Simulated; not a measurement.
# C₅H₈: one molecule under many settings

How do the results and run time of C₅H₈ respond when the settings are drawn wide?

The runs use an electronic-structure code, Gaussian basis; the settings change from run to run.

## 1. The relaxed structure

The geometry comes from an earlier relaxation with PBE0-D4 in a triple-zeta def2 set; it is a stationary point, not always the lowest conformer.

SMILES `C1C[C@H]2C[C@@H]12`, 13 atoms, charge 0, spin multiplicity 1.

Atoms are counted from 1 here; the program's logs count them from 0.

Bond lengths: C1–C2 1.553 Å, C1–C5 1.523 Å, C1–H6 1.094 Å, C1–H7 1.090 Å, C2–C3 1.523 Å, C2–H8 1.090 Å, C2–H9 1.094 Å, C3–C4 1.492 Å, C3–C5 1.522 Å, C3–H10 1.083 Å, C4–C5 1.492 Å, C4–H11 1.084 Å, C4–H12 1.087 Å, C5–H13 1.083 Å. Angles: C2–C1–C5 89.4°, C2–C1–H6 117.1°, C2–C1–H7 111.9°, C5–C1–H6 115.8°, C5–C1–H7 113.2°, H6–C1–H7 108.6°, C1–C2–C3 89.4°, C1–C2–H8 111.9°, C1–C2–H9 117.1°, C3–C2–H8 113.2°, C3–C2–H9 115.8°, H8–C2–H9 108.6°, C2–C3–C4 109.9°, C2–C3–C5 90.6°, C2–C3–H10 125.8°, C4–C3–C5 59.3°, C4–C3–H10 121.6°, C5–C3–H10 128.9° and more.

## 2. revPBE/aug-cc-pVDZ

Options: coordinates scaled by 1.12, density fitting with def2-universal-jkfit, D3(BJ) dispersion, high accuracy.

Contents of in.yaml:

```yaml
crystal:
  periodic: [false, false, false]
  atoms:
    - {symbol: C, position_ang: [-0.891214, 0.785590, -0.725233]}
    - {symbol: C, position_ang: [-1.022898, -0.895510, -0.298521]}
    - {symbol: C, position_ang: [0.211705, -0.680628, 0.857985]}
    - {symbol: C, position_ang: [1.590183, -0.095226, 0.115575]}
    - {symbol: C, position_ang: [0.340752, 0.966777, 0.439823]}
    - {symbol: H, position_ang: [-0.574516, 1.045619, -1.879607]}
    - {symbol: H, position_ang: [-1.907064, 1.405314, -0.450523]}
    - {symbol: H, position_ang: [-2.107589, -1.154614, 0.199260]}
    - {symbol: H, position_ang: [-0.790759, -1.715004, -1.178880]}
    - {symbol: H, position_ang: [0.250898, -1.192467, 1.956557]}
    - {symbol: H, position_ang: [2.563364, 0.010690, 0.833173]}
    - {symbol: H, position_ang: [1.841935, -0.406876, -1.034515]}
    - {symbol: H, position_ang: [0.495204, 1.926346, 1.164908]}
basis:
  gaussian: {orbitals: aug-cc-pVDZ, fitting: {mean_field: def2-universal-jkfit}}
hamiltonian: {xc: {name: revPBE}, dispersion: d3bj}
accuracy: high
output: {forces: true}
```

Run with:

```bash
dft run in.yaml --threads 4 --pin off --events-out ev --progress --plain --max-ram 10444MiB
```

The program printed, cut to the lines that bear on the results:

```text
Functional definition: revPBE
  name "revPBE"
  cite "Zhang & Yang, Phys. Rev. Lett. 80, 890 (1998) doi:10.1103/PhysRevLett.80.890"
  cite "Perdew, Burke & Ernzerhof, Phys. Rev. Lett. 77, 3865 (1996) doi:10.1103/PhysRevLett.77.3865"
[...]
519 factors; integrals over basis functions are off by at most 3.0e-1 eV
[...]
mean field -5310.03114988 eV, -195.1400454898 hartree, gradient 2.2e-8 eV, S^2 0.000000; 0 other end points of the search recorded, 0 dependent functions left out
[...]
reference -5310.03116027 eV, -195.1400458713 hartree; 19, 19 occupied and 168, 168 virtual orbitals, 519 factors
Total energy: -5310.64713775 eV, -195.1626826263 hartree
Atom 0 at    -0.891214     0.785590    -0.725233 Å, force     0.357286    -0.348199     0.656381 eV/Å
Atom 1 at    -1.022898    -0.895510    -0.298521 Å, force     0.428517     0.561276     0.425550 eV/Å
Atom 2 at     0.211705    -0.680628     0.857985 Å, force     0.369247     1.717283    -1.203637 eV/Å
Atom 3 at     1.590183    -0.095226     0.115575 Å, force    -1.503480     0.257465     0.550388 eV/Å
Atom 4 at     0.340752     0.966777     0.439823 Å, force     0.068974    -2.115680    -0.230689 eV/Å
Atom 5 at    -0.574516     1.045619    -1.879607 Å, force    -0.606694    -0.666932     2.572626 eV/Å
Atom 6 at    -1.907064     1.405314    -0.450523 Å, force     2.298236    -1.411049    -0.506563 eV/Å
Atom 7 at    -2.107589    -1.154614     0.199260 Å, force     2.459568     0.648505    -1.029342 eV/Å
Atom 8 at    -0.790759    -1.715004    -1.178880 Å, force    -0.406588     1.887717     1.924178 eV/Å
Atom 9 at     0.250898    -1.192467     1.956557 Å, force    -0.107368     1.194721    -2.527024 eV/Å
Atom 10 at     2.563364     0.010690     0.833173 Å, force    -2.323594    -0.217503    -1.573954 eV/Å
Atom 11 at     1.841935    -0.406876    -1.034515 Å, force    -0.659270     0.712218     2.602401 eV/Å
Atom 12 at     0.495204     1.926346     1.164908 Å, force    -0.374835    -2.219821    -1.660315 eV/Å
Dipole moment:    -0.028303     0.011667     0.037230 e Å
```

It took 4.3 s on 4 threads of Arm Neoverse V1, shared host; peak memory 0.26 GiB.

Largest force 2.815 eV/Å, dipole 0.23 D.

## 3. rPW86-PBE/aug-pcseg-2

Set apart from the defaults: density fitting with def2-universal-jkfit, D3(BJ) dispersion, high accuracy, the search for lower states set to light.

Contents of in.yaml:

```yaml
crystal:
  periodic: [false, false, false]
  atoms:
    - {symbol: C, position_ang: [-0.795727, 0.701419, -0.647529]}
    - {symbol: C, position_ang: [-0.913301, -0.799562, -0.266536]}
    - {symbol: C, position_ang: [0.189023, -0.607704, 0.766058]}
    - {symbol: C, position_ang: [1.419806, -0.085024, 0.103192]}
    - {symbol: C, position_ang: [0.304243, 0.863194, 0.392699]}
    - {symbol: H, position_ang: [-0.512961, 0.933588, -1.678220]}
    - {symbol: H, position_ang: [-1.702736, 1.254745, -0.402253]}
    - {symbol: H, position_ang: [-1.881776, -1.030905, 0.177911]}
    - {symbol: H, position_ang: [-0.706035, -1.531254, -1.052572]}
    - {symbol: H, position_ang: [0.224016, -1.064703, 1.746925]}
    - {symbol: H, position_ang: [2.288718, 0.009544, 0.743905]}
    - {symbol: H, position_ang: [1.644585, -0.363282, -0.923674]}
    - {symbol: H, position_ang: [0.442147, 1.719952, 1.040096]}
basis:
  gaussian: {orbitals: aug-pcseg-2, fitting: {mean_field: def2-universal-jkfit}}
hamiltonian: {xc: {name: rPW86-PBE}, dispersion: d3bj}
accuracy: high
scf: {lower_state_search: light}
```

Same command.

The program printed:

```text
Functional definition: rPW86-PBE
  name "rPW86-PBE"
  cite "Murray, Lee & Langreth, J. Chem. Theory Comput. 5, 2754 (2009) doi:10.1021/ct900365q"
  cite "Perdew, Burke & Ernzerhof, Phys. Rev. Lett. 77, 3865 (1996) doi:10.1103/PhysRevLett.77.3865"
  parent pbe
  exchange = rpw86_x
  correlation = pbe_c
519 factors; integrals over basis functions are off by at most 1.0e0 eV
mean field evaluation 1: about -5306.7317 eV, gradient 9.3e1 eV
mean field evaluation 2: about -5138.5577 eV, gradient 2.4e2 eV
mean field evaluation 4: about -5327.0178 eV, gradient 2.4e1 eV
mean field evaluation 8: about -5328.2602 eV, gradient 6.0e-2 eV
mean field evaluation 16: about -5328.2610 eV, gradient 4.4e-5 eV
mean field -5328.26095699 eV, -195.8099785443 hartree, gradient 2.9e-8 eV, S^2 0.000000; 0 other end points of the search recorded, 0 dependent functions left out
reference -5328.26097984 eV, -195.8099793841 hartree; 19, 19 occupied and 395, 395 virtual orbitals, 519 factors
Total energy: -5328.52383347 eV, -195.8196390768 hartree
```

It took 23 s on 4 threads of Arm Neoverse V1, shared host; peak memory 0.78 GiB.

## 4. CAM-B3LYP/def2-TZVPP

Changes to in.yaml since step 3:

```diff
@@ -17,5 +17,4 @@
 basis:
-  gaussian: {orbitals: aug-pcseg-2, fitting: {mean_field: def2-universal-jkfit}}
-hamiltonian: {xc: {name: rPW86-PBE}, dispersion: d3bj}
-accuracy: high
-scf: {lower_state_search: light}
+  gaussian: {orbitals: def2-TZVPP}
+hamiltonian: {xc: {name: CAM-B3LYP}}
+output: {forces: true}
```

The command is unchanged.

The program printed, cut to the lines that bear on the results:

```text
Functional definition: CAM-B3LYP
  name "CAM-B3LYP"
  cite "Yanai, Tew & Handy, Chem. Phys. Lett. 393, 51 (2004) doi:10.1016/j.cplett.2004.06.011"
  cite "Iikura, Tsuneda, Yanai & Hirao, J. Chem. Phys. 115, 3540 (2001) doi:10.1063/1.1383587"
  cite "Becke, Phys. Rev. A 38, 3098 (1988) doi:10.1103/PhysRevA.38.3098"
  cite "Lee, Yang & Parr, Phys. Rev. B 37, 785 (1988) doi:10.1103/PhysRevB.37.785"
  cite "Vosko, Wilk & Nusair, Can. J. Phys. 58, 1200 (1980) doi:10.1139/p80-159"
[...]
  # Exact exchange under (alpha + beta erf(omega r))/r, Becke's under what is left of 1/r.
[...]
1372 factors; their error is unknown
363 factors; integrals over basis functions are off by at most 7.5e-6 eV
[...]
mean field -5312.60243778 eV, -195.2345385770 hartree, gradient 3.1e-5 eV, S^2 0.000000; 0 other end points of the search recorded, 0 dependent functions left out
[...]
Atom 3 at     1.419806    -0.085024     0.103192 Å, force     0.114209    -0.006408     0.009999 eV/Å
Atom 4 at     0.304243     0.863194     0.392699 Å, force     0.058181     0.029403     0.086184 eV/Å
Atom 5 at    -0.512961     0.933588    -1.678220 Å, force    -0.027113    -0.026408     0.096772 eV/Å
Atom 6 at    -1.702736     1.254745    -0.402253 Å, force     0.083853    -0.045141    -0.030604 eV/Å
Atom 7 at    -1.881776    -1.030905     0.177911 Å, force     0.088361     0.012407    -0.045212 eV/Å
Atom 8 at    -0.706035    -1.531254    -1.052572 Å, force    -0.019343     0.072783     0.071594 eV/Å
Atom 9 at     0.224016    -1.064703     1.746925 Å, force    -0.010853     0.044024    -0.094476 eV/Å
Atom 10 at     2.288718     0.009544     0.743905 Å, force    -0.063393    -0.013475    -0.072649 eV/Å
Atom 11 at     1.644585    -0.363282    -0.923674 Å, force    -0.013055     0.025367     0.095908 eV/Å
Atom 12 at     0.442147     1.719952     1.040096 Å, force    -0.020681    -0.081433    -0.062631 eV/Å
Dipole moment:    -0.023584     0.013606     0.046324 e Å
```

Wall time 5.5 s (4 threads of Arm Neoverse V1, shared host); peak memory 0.89 GiB.

Largest force 0.206 eV/Å, dipole 0.26 D.

## 5. PBE0/cc-pVTZ

This run has a point charge of 1.00 e beside it, D3(BJ) with three-body dispersion, relativity set to none, the search for lower states set to full.

Changes to in.yaml since step 4:

```diff
@@ -17,4 +17,5 @@
 basis:
-  gaussian: {orbitals: def2-TZVPP}
-hamiltonian: {xc: {name: CAM-B3LYP}}
+  gaussian: {orbitals: cc-pVTZ, point_charges: [{charge: 1.00, position_ang: [5.650, 0.175, -0.427]}]}
+hamiltonian: {xc: {name: PBE0}, dispersion: d3bjatm, pseudopotentials: {relativity: none}}
+scf: {lower_state_search: full}
 output: {forces: true}
```

Launched as before.

The program printed, cut to the lines that bear on the results:

```text
Functional definition: PBE0
  name "PBE0"
  cite "Adamo & Barone, J. Chem. Phys. 110, 6158 (1999) doi:10.1063/1.478522"
  cite "Perdew, Burke & Ernzerhof, Phys. Rev. Lett. 77, 3865 (1996) doi:10.1103/PhysRevLett.77.3865"
  parent pbe
[...]
1345 factors; their error is unknown
[...]
mean field -5309.31558208 eV, -195.1137488581 hartree, gradient 1.1e-5 eV, S^2 0.000000; 0 other end points of the search recorded, 0 dependent functions left out
[...]
reference -5309.31561107 eV, -195.1137499234 hartree; 19, 19 occupied and 243, 243 virtual orbitals, 1345 factors
Total energy: -5309.53561008 eV, -195.1218347378 hartree
Atom 0 at    -0.795727     0.701419    -0.647529 Å, force    -0.019401     0.015138    -0.066877 eV/Å
Atom 1 at    -0.913301    -0.799562    -0.266536 Å, force    -0.010865    -0.042044    -0.068616 eV/Å
[...]
Atom 3 at     1.419806    -0.085024     0.103192 Å, force     0.101465    -0.011357    -0.163423 eV/Å
Atom 4 at     0.304243     0.863194     0.392699 Å, force    -0.073381     0.056949     0.076605 eV/Å
Atom 5 at    -0.512961     0.933588    -1.678220 Å, force    -0.026102    -0.001375     0.038316 eV/Å
Atom 6 at    -1.702736     1.254745    -0.402253 Å, force     0.074193    -0.019986    -0.001532 eV/Å
Atom 7 at    -1.881776    -1.030905     0.177911 Å, force     0.079832     0.007523    -0.005078 eV/Å
Atom 8 at    -0.706035    -1.531254    -1.052572 Å, force    -0.021562     0.026386     0.041194 eV/Å
Atom 9 at     0.224016    -1.064703     1.746925 Å, force     0.019722     0.023714    -0.032305 eV/Å
Atom 10 at     2.288718     0.009544     0.743905 Å, force     0.031123    -0.001935     0.155600 eV/Å
Atom 11 at     1.644585    -0.363282    -0.923674 Å, force    -0.026935    -0.035112    -0.070221 eV/Å
Atom 12 at     0.442147     1.719952     1.040096 Å, force     0.000320    -0.031798    -0.003564 eV/Å
Dipole moment:    -0.317414     0.008607     0.059987 e Å
```

It took 4.5 s on 4 threads of Arm Neoverse V1, shared host; peak memory 0.74 GiB.

Largest force 0.193 eV/Å, dipole 1.55 D.

## 6. B3LYP/6-31++G**

Options: multiplicity 3, relativity set to scalar, high accuracy.

Changes to in.yaml since step 5:

```diff
@@ -17,5 +17,6 @@
 basis:
-  gaussian: {orbitals: cc-pVTZ, point_charges: [{charge: 1.00, position_ang: [5.650, 0.175, -0.427]}]}
-hamiltonian: {xc: {name: PBE0}, dispersion: d3bjatm, pseudopotentials: {relativity: none}}
-scf: {lower_state_search: full}
+  gaussian: {orbitals: "6-31++G**"}
+magnetization: {spin_polarized: true, initial_magnetization: 2}
+hamiltonian: {xc: {name: B3LYP}, pseudopotentials: {relativity: scalar}}
+accuracy: high
 output: {forces: true}
```

Launched as before.

The program printed, cut to the lines that bear on the results:

```text
Functional definition: B3LYP
  name "B3LYP"
  cite "Stephens, Devlin, Chabalowski & Frisch, J. Phys. Chem. 98, 11623 (1994) doi:10.1021/j100096a001"
  cite "Becke, Phys. Rev. A 38, 3098 (1988) doi:10.1103/PhysRevA.38.3098"
  cite "Lee, Yang & Parr, Phys. Rev. B 37, 785 (1988) doi:10.1103/PhysRevB.37.785"
  cite "Vosko, Wilk & Nusair, Can. J. Phys. 58, 1200 (1980) doi:10.1139/p80-159"
[...]
3202 factors; integrals over basis functions are off by at most 3.4e-9 eV
[...]
mean field -5309.86275325 eV, -195.1338570276 hartree, gradient 6.4e-8 eV, S^2 2.003897; 10 other end points of the search recorded, 0 dependent functions left out
[...]
reference -5309.86278337 eV, -195.1338581345 hartree; 20, 18 occupied and 123, 125 virtual orbitals, 3202 factors
Total energy: -5309.86278337 eV, -195.1338581345 hartree
Relativity: scalar
[...]
Atom 3 at     1.419806    -0.085024     0.103192 Å, force    -0.202383     0.259718     0.960742 eV/Å
Atom 4 at     0.304243     0.863194     0.392699 Å, force     0.791639     4.120731    -3.729331 eV/Å
Atom 5 at    -0.512961     0.933588    -1.678220 Å, force     0.273363    -0.219308    -0.108823 eV/Å
Atom 6 at    -1.702736     1.254745    -0.402253 Å, force    -0.224961     0.206719     0.162504 eV/Å
Atom 7 at    -1.881776    -1.030905     0.177911 Å, force    -0.246597    -0.069488     0.232613 eV/Å
Atom 8 at    -0.706035    -1.531254    -1.052572 Å, force     0.298281     0.098790    -0.189566 eV/Å
Atom 9 at     0.224016    -1.064703     1.746925 Å, force    -0.298609     0.460398     0.794341 eV/Å
Atom 10 at     2.288718     0.009544     0.743905 Å, force     0.202806     0.115206     0.516458 eV/Å
Atom 11 at     1.644585    -0.363282    -0.923674 Å, force    -0.505026    -0.008307    -0.188578 eV/Å
Atom 12 at     0.442147     1.719952     1.040096 Å, force    -0.333054     0.020668     0.905958 eV/Å
Dipole moment:     0.119775    -0.227375    -0.858816 e Å
```

It took 55 s on 4 threads of Arm Neoverse V1, shared host; peak memory 1 GiB.

Largest force 5.614 eV/Å, dipole 4.31 D, ⟨S²⟩ 2.004.

## 7. LC-wPBE/cc-pVTZ

This run has charge -1, multiplicity 2, the search for lower states set to light.

Changes to in.yaml since step 6:

```diff
@@ -17,6 +17,7 @@
 basis:
-  gaussian: {orbitals: "6-31++G**"}
-magnetization: {spin_polarized: true, initial_magnetization: 2}
-hamiltonian: {xc: {name: B3LYP}, pseudopotentials: {relativity: scalar}}
-accuracy: high
+  gaussian: {orbitals: cc-pVTZ}
+total_charge: -1
+magnetization: {spin_polarized: true, initial_magnetization: 1}
+hamiltonian: {xc: {name: LC-wPBE}}
+scf: {lower_state_search: light}
 output: {forces: true}
```

Launched as before.

The program printed, cut to the lines that bear on the results:

```text
Functional definition: LC-wPBE
  name "LC-wPBE"
  cite "Vydrov & Scuseria, J. Chem. Phys. 125, 234109 (2006) doi:10.1063/1.2409292"
  cite "Heyd & Scuseria, J. Chem. Phys. 120, 7274 (2004) doi:10.1063/1.1668634"
  cite "Ernzerhof & Perdew, J. Chem. Phys. 109, 3313 (1998) doi:10.1063/1.476928"
  cite "Perdew, Burke & Ernzerhof, Phys. Rev. Lett. 77, 3865 (1996) doi:10.1103/PhysRevLett.77.3865"
  parent pbe
[...]
1300 factors; their error is unknown
438 factors; integrals over basis functions are off by at most 1.8e-5 eV
[...]
mean field -5309.14197954 eV, -195.1073690824 hartree, gradient 1.8e-7 eV, S^2 0.751637; 5 other end points of the search recorded, 0 dependent functions left out
[...]
reference -5309.14197955 eV, -195.1073690828 hartree; 20, 19 occupied and 242, 243 virtual orbitals, 1300 factors
Total energy: -5309.14197955 eV, -195.1073690828 hartree
[...]
Atom 3 at     1.419806    -0.085024     0.103192 Å, force    -0.680492    -0.027901    -0.319921 eV/Å
Atom 4 at     0.304243     0.863194     0.392699 Å, force    -0.041273    -0.948811    -0.615798 eV/Å
Atom 5 at    -0.512961     0.933588    -1.678220 Å, force     0.027324     0.000513    -0.032095 eV/Å
Atom 6 at    -1.702736     1.254745    -0.402253 Å, force    -0.624307     0.275397     0.378352 eV/Å
Atom 7 at    -1.881776    -1.030905     0.177911 Å, force    -0.643398     0.031682     0.440215 eV/Å
Atom 8 at    -0.706035    -1.531254    -1.052572 Å, force     0.025743    -0.019663    -0.026974 eV/Å
Atom 9 at     0.224016    -1.064703     1.746925 Å, force    -0.118138     0.030776     0.475623 eV/Å
Atom 10 at     2.288718     0.009544     0.743905 Å, force     0.349319     0.076986     0.411098 eV/Å
Atom 11 at     1.644585    -0.363282    -0.923674 Å, force     0.056685     0.002316     0.026616 eV/Å
Atom 12 at     0.442147     1.719952     1.040096 Å, force    -0.103621     0.216109     0.428580 eV/Å
Dipole moment:     0.642559    -0.207663    -0.619822 e Å
```

Wall time 23 s (4 threads of Arm Neoverse V1, shared host); peak memory 1 GiB.

Largest force 1.132 eV/Å, ⟨S²⟩ 0.752.

## 8. RPBE/def2-SVPD

This run has charge +1, multiplicity 2, atoms shaken by 0.15 Å.

Contents of in.yaml:

```yaml
crystal:
  periodic: [false, false, false]
  atoms:
    - {symbol: C, position_ang: [-0.733683, 0.511384, -0.752625]}
    - {symbol: C, position_ang: [-0.874545, -1.086676, -0.278456]}
    - {symbol: C, position_ang: [0.178100, -0.461955, 0.775988]}
    - {symbol: C, position_ang: [1.298411, -0.344639, -0.103986]}
    - {symbol: C, position_ang: [0.326370, 0.601171, 0.645829]}
    - {symbol: H, position_ang: [-0.715388, 0.844551, -1.914449]}
    - {symbol: H, position_ang: [-1.818498, 0.947320, -0.336423]}
    - {symbol: H, position_ang: [-1.586288, -0.829604, 0.286258]}
    - {symbol: H, position_ang: [-0.666330, -1.536674, -1.033280]}
    - {symbol: H, position_ang: [0.056034, -0.887167, 1.807724]}
    - {symbol: H, position_ang: [2.347472, 0.119554, 0.862436]}
    - {symbol: H, position_ang: [1.655409, -0.296827, -0.711972]}
    - {symbol: H, position_ang: [0.351043, 1.916997, 0.962436]}
basis:
  gaussian: {orbitals: def2-SVPD}
total_charge: 1
magnetization: {spin_polarized: true, initial_magnetization: 1}
hamiltonian: {xc: {name: RPBE}}
output: {forces: true}
```

Same command.

The program printed, cut to the lines that bear on the results:

```text
Functional definition: RPBE
  name "RPBE"
  cite "Hammer, Hansen & Nørskov, Phys. Rev. B 59, 7413 (1999) doi:10.1103/PhysRevB.59.7413"
  cite "Perdew, Burke & Ernzerhof, Phys. Rev. Lett. 77, 3865 (1996) doi:10.1103/PhysRevLett.77.3865"
[...]
1357 factors; their error is unknown
[...]
mean field -5282.48394114 eV, -194.1277042406 hartree, gradient 6.4e-5 eV, S^2 0.754901; 1 other end points of the search recorded, 0 dependent functions left out
[...]
reference -5282.48399563 eV, -194.1277062432 hartree; 19, 18 occupied and 145, 146 virtual orbitals, 1357 factors
Total energy: -5282.48399563 eV, -194.1277062432 hartree
Atom 0 at    -0.733683     0.511384    -0.752625 Å, force    -3.826392     0.698445    -1.008854 eV/Å
Atom 1 at    -0.874545    -1.086676    -0.278456 Å, force     3.508900     9.261378     4.463156 eV/Å
[...]
Atom 3 at     1.298411    -0.344639    -0.103986 Å, force   -15.603069     0.614803    45.689758 eV/Å
Atom 4 at     0.326370     0.601171     0.645829 Å, force     3.263285    41.793485    -9.667409 eV/Å
Atom 5 at    -0.715388     0.844551    -1.914449 Å, force     0.898196    -0.491505     2.431341 eV/Å
Atom 6 at    -1.818498     0.947320    -0.336423 Å, force     2.527547    -0.228215    -0.664517 eV/Å
Atom 7 at    -1.586288    -0.829604     0.286258 Å, force    -7.462809    -0.252825     4.221486 eV/Å
Atom 8 at    -0.666330    -1.536674    -1.033280 Å, force     2.375433    -7.590537    -8.793254 eV/Å
Atom 9 at     0.056034    -0.887167     1.807724 Å, force     0.870651    -1.003389    -0.291141 eV/Å
Atom 10 at     2.347472     0.119554     0.862436 Å, force    -1.937201    -1.710447    -2.840848 eV/Å
Atom 11 at     1.655409    -0.296827    -0.711972 Å, force    22.219974     2.378261   -41.754549 eV/Å
Atom 12 at     0.351043     1.916997     0.962436 Å, force     0.244777    -4.465286     0.015685 eV/Å
Dipole moment:    -0.137498     0.261472     0.026268 e Å
```

It took 3.5 s on 4 threads of Arm Neoverse V1, shared host.

Largest force 48.284 eV/Å, ⟨S²⟩ 0.755.

(Continued in part 2 of 2.)
